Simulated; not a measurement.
CdS (wurtzite, P6_3mc), plane-wave PAW PBEsol, all energies at zero smearing, with the estimated change up to a 700 eV cutoff added, with one set of potentials and settings (totals compare only within such a set). Cell of 4 atoms (2 Cd, 2 S): -18140.457 eV.

```tsv
element	reference phase	E (eV/atom)
Cd	P6_3/mmc, 2 atoms in the cell	-8184.0667
S	Fddd, 32 atoms in the cell	-884.8920
```

Formation energy per atom, worked out: (-18140.457 − 2×(-8184.0667) − 2×(-884.8920))/4 = -0.635 eV/atom (-61 kJ per mol of atoms), at 0 K, without zero-point energy or fitted corrections.

Measured, for comparison: ΔH_f (eV/atom) -0.78 [room temperature; 298 K; as given in Yubo Zhang, Daniil A. Kitchaev, Julia Yang et al., npj Computational Materials (2018), doi:10.1038/s41524-018-0065-z] against -0.63. The calculation is for a static lattice.

The PBEsol relaxation kept the symmetry of its start. The references are the lowest solids computed at this level, not always the standard phases.

Potentials: the later of the program's two PAW sets.
